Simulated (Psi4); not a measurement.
# OF2 (SMILES FOF): B3LYP/cc-pVTZ

What is the vertical singlet–triplet gap of OF2 at B3LYP/cc-pVTZ? The job is set up through a Python script.

The calculation is run with Psi4 1.11.

2 further runs of the same task are left out: 2 set aside as unsound or not needed.

**The experiment to reproduce.**

NIST CCCBDB quotes, for the gas: dipole moment 0.3 D.

The results are compared with them further down.

### Step 1. Starting point

OF2: 3 atoms, total charge 0, spin state singlet. SMILES: `FOF`. The shape is that of a PBE0-D4/def2-TZVP optimisation.

Bond lengths: F1–O2 1.381 Å, O2–F3 1.381 Å. Angles: F1–O2–F3 103.9°.

### Step 2. Energy and forces at B3LYP/cc-pVTZ

run.py

```python
import psi4

psi4.set_memory(2200000000)
psi4.set_num_threads(1)
psi4.core.set_output_file('f2o.out', False)

m = psi4.geometry("""
0 1
F      0.953290    -0.339960     0.488270
O      0.000520     0.563910     0.062040
F     -0.953810    -0.223960    -0.550310
units angstrom
symmetry c1
no_reorient
no_com
""")

options = {'basis': 'cc-pVTZ', 'reference': 'rks', 'puream': True, 'e_convergence': 1e-09, 'd_convergence': 1e-08, 'scf_type': 'pk', 'dft_radial_points': 99, 'dft_spherical_points': 590}
psi4.set_options(options)

result, w = psi4.gradient("b3lyp", molecule=m, return_wfn=True)
print('gradient / Eh bohr^-1')
print(result.np.round(6))
print(f'energy = {w.energy():.10f} Eh')
for k, v in sorted(psi4.core.scalar_variables().items()):
    print(f'{k:45s} {v:18.10f}')
```

Launch:

```
python run.py
```

f2o.out:

```text
[...]
  Running in c1 symmetry.
[...]
  Nuclear repulsion =   74.899326329014301
[...]
  Multiplicity = 1
[...]
  Nalpha       = 13
  Nbeta        = 13
[...]
    Number of basis functions: 90
[...]
   @RKS iter   1:  -274.73755598524451   -3.37578e-01   3.84394e-03 ADIIS/DIIS
[...]
   @RKS iter  11:  -274.76773987379545   -7.38964e-13   9.41929e-10 DIIS
[...]
    Orbital Energies [Eh]
    ---------------------
    Doubly Occupied:
       1A    -24.767984     2A    -24.767977     3A    -19.352657
       4A     -1.361644     5A     -1.243045     6A     -0.946329
       7A     -0.632008     8A     -0.585072     9A     -0.562536
      10A     -0.469204    11A     -0.454236    12A     -0.450090
      13A     -0.339895
[...]
  @RKS Final Energy:  -274.76773987379545
   => Energetics <=
    Nuclear Repulsion Energy =             74.8993263290143005
    One-Electron Energy =                -530.4663795997323632
    Two-Electron Energy =                 204.4979445660127055
    DFT Exchange-Correlation Energy =     -23.6986311690900529
    Empirical Dispersion Energy =           0.0000000000000000
    VV10 Nonlocal Energy =                  0.0000000000000000
    Total Energy =                       -274.7677398737954491
[...]
 Multipole Moments:
 ------------------------------------------------------------------------------------
     Multipole            Electronic (a.u.)      Nuclear  (a.u.)        Total (a.u.)
 ------------------------------------------------------------------------------------
 L = 1.  Multiply by 2.5417464519 to convert [e a0] to [Debye]
 Dipole X            :          0.0010891           -0.0009827            0.0001065
 Dipole Y            :          1.1679382           -1.0658055            0.1021327
 Dipole Z            :          0.1284817           -0.1172386            0.0112431
 Magnitude           :                                                    0.1027497
[...]
  -Total Gradient:
     Atom            X                  Y                   Z
    ------   -----------------  -----------------  -----------------
       1       -0.012395122156     0.010379773773    -0.005696098532
       2       -0.000013317510    -0.019270716494    -0.002117650146
       3        0.012408414548     0.008867144176     0.007811128686
[...]
```

The script printed:

```text
gradient / Eh bohr^-1
[[-1.2395e-02  1.0380e-02 -5.6960e-03]
 [-1.3000e-05 -1.9271e-02 -2.1180e-03]
 [ 1.2408e-02  8.8670e-03  7.8110e-03]]
energy = -274.7677398738 Eh
CURRENT ENERGY                                   -274.7677398738
CURRENT REFERENCE ENERGY                         -274.7677398738
DD SOLVATION ENERGY                                 0.0000000000
DFT FUNCTIONAL TOTAL ENERGY                      -274.7677398738
DFT TOTAL ENERGY                                 -274.7677398738
DFT VV10 ENERGY                                     0.0000000000
DFT XC ENERGY                                     -23.6986311691
GRID ELECTRONS ALPHA                               13.0000002681
GRID ELECTRONS BETA                                13.0000002681
GRID ELECTRONS TOTAL                               26.0000005362
NUCLEAR REPULSION ENERGY                           74.8993263290
ONE-ELECTRON ENERGY                              -530.4663795997
PCM POLARIZATION ENERGY                             0.0000000000
PE ENERGY                                           0.0000000000
SCF ITERATION ENERGY                             -274.7677398738
SCF ITERATIONS                                     11.0000000000
SCF TOTAL ENERGY                                 -274.7677398738
TWO-ELECTRON ENERGY                               204.4979445660
XC GRID RADIAL POINTS                              99.0000000000
XC GRID SPHERICAL POINTS                          590.0000000000
XC GRID TOTAL POINTS                           166978.0000000000
```

Wall time 36 s (1 thread of Intel Xeon at 2.50GHz (Skylake/Cascade Lake), shared host); peak memory 0.73 GiB.

### Step 3. The triplet: a single-point energy at UB3LYP/cc-pVTZ

job.py

```python
import psi4

psi4.set_memory(2200000000)
psi4.set_num_threads(1)
psi4.set_output_file('f2o.out', False)

geom = psi4.geometry("""
0 3
F      1.80145702    -0.64243129     0.92269657
O      0.00098266     1.06563546     0.11723861
F     -1.80243967    -0.42322306    -1.03993518
units au
symmetry c1
no_reorient
no_com
""")

psi4.set_options({
    'reference': 'uks',
    'puream': True,
    'e_convergence': 1e-09,
    'd_convergence': 1e-08,
    'scf_type': 'pk',
    'dft_radial_points': 99,
    'dft_spherical_points': 590,
    'maxiter': 100,
})

result, w = psi4.energy("b3lyp/cc-pVTZ", molecule=geom, return_wfn=True)
psi4.oeprop(w, "WIBERG_LOWDIN_INDICES", "DIPOLE", "MULLIKEN_CHARGES")
print('E =', round(result, 9))
```

Launch:

```
python job.py
```

f2o.out:

```text
[...]
  Running in c1 symmetry.
[...]
  Nuclear repulsion =   74.899326465637358
[...]
  Multiplicity = 3
[...]
  Nalpha       = 14
  Nbeta        = 12
[...]
    Number of basis functions: 90
[...]
   @UKS iter   1:  -274.60314508450278   -2.03167e-01   4.07533e-03 DIIS/ADIIS
[...]
   @UKS iter  13:  -274.64015675267098   -1.98952e-12   2.92089e-09 DIIS
[...]
   @S^2 Observed:                2.008943683E+00
[...]
    Orbital Energies [Eh]
    ---------------------
    Alpha Occupied:
       1A    -24.744051     2A    -24.744022     3A    -19.371379
       4A     -1.372018     5A     -1.243141     6A     -0.985539
       7A     -0.644314     8A     -0.617004     9A     -0.604338
      10A     -0.476895    11A     -0.456097    12A     -0.443744
      13A     -0.393192    14A     -0.207828
    Alpha Virtual:
      15A     -0.077828    16A      0.473382    17A      0.486441
      18A      0.506908    19A      0.656218    20A      0.674083
      21A      0.697546    22A      0.739842    23A      0.739947
      24A      0.806120    25A      0.862747    26A      1.268656
[...]
  @UKS Final Energy:  -274.64015675267098
   => Energetics <=
    Nuclear Repulsion Energy =             74.8993264656373583
    One-Electron Energy =                -530.5953750432267952
    Two-Electron Energy =                 204.7959102975956398
    DFT Exchange-Correlation Energy =     -23.7400184726771961
    Empirical Dispersion Energy =           0.0000000000000000
    VV10 Nonlocal Energy =                  0.0000000000000000
    Total Energy =                       -274.6401567526709755
[...]
 Multipole Moments:
 ------------------------------------------------------------------------------------
     Multipole            Electronic (a.u.)      Nuclear  (a.u.)        Total (a.u.)
 ------------------------------------------------------------------------------------
 L = 1.  Multiply by 2.5417464519 to convert [e a0] to [Debye]
 Dipole X            :          0.0013347           -0.0009826            0.0003522
 Dipole Y            :          1.3617632           -1.0658055            0.2959578
 Dipole Z            :          0.1498427           -0.1172386            0.0326041
 Magnitude           :                                                    0.2977485
[...]
  Mulliken Charges: (a.u.)
   Center  Symbol    Alpha    Beta     Spin     Total
       1     F     4.77125  4.34505  0.42620 -0.11630
       2     O     4.45735  3.31000  1.14735  0.23264
       3     F     4.77139  4.34495  0.42645 -0.11634
   Total alpha = 14.00000, Total beta = 12.00000, Total charge =  0.00000
  Wiberg Bond Indices using Orthogonal Lowdin Orbitals:
  Total Bond Index:
  Irrep: 1 Size: 3 x 3
[...]
```

On the terminal:

```text
E = -274.640156753
```

Run time: 32 s. Hardware: 1 thread of Intel Xeon at 2.50GHz (Skylake/Cascade Lake), shared host; peak memory 0.73 GiB.

### Step 4. What came out

Level: B3LYP/cc-pVTZ.

| quantity | value |
| --- | --- |
| singlet: total energy | -274.76774 Eh |
| singlet: dipole moment | 0.26 D |
| singlet: HOMO energy | -9.25 eV |
| singlet: LUMO energy | -2.26 eV |
| singlet: HOMO–LUMO gap | 6.99 eV |
| singlet: largest force on an atom | 0.997 eV/Å |
| triplet: total energy | -274.64016 Eh |
| triplet: dipole moment | 0.76 D |
| triplet: HOMO energy (highest over α and β) | -5.66 eV |
| triplet: ⟨S²⟩ | 2.009 |
| vertical energy of the triplet above the singlet | 3.472 eV |

At this shape the triplet lies 3.47 eV (80 kcal/mol) above the singlet. The largest force (singlet) is 1.00 eV/Å: the shape isn't a stationary point for this species at this level. At B3LYP/cc-pVTZ: Experiment gives 0.30 D for the dipole moment (NIST CCCBDB), so the computed value is 0.04 D (13 %) too low.
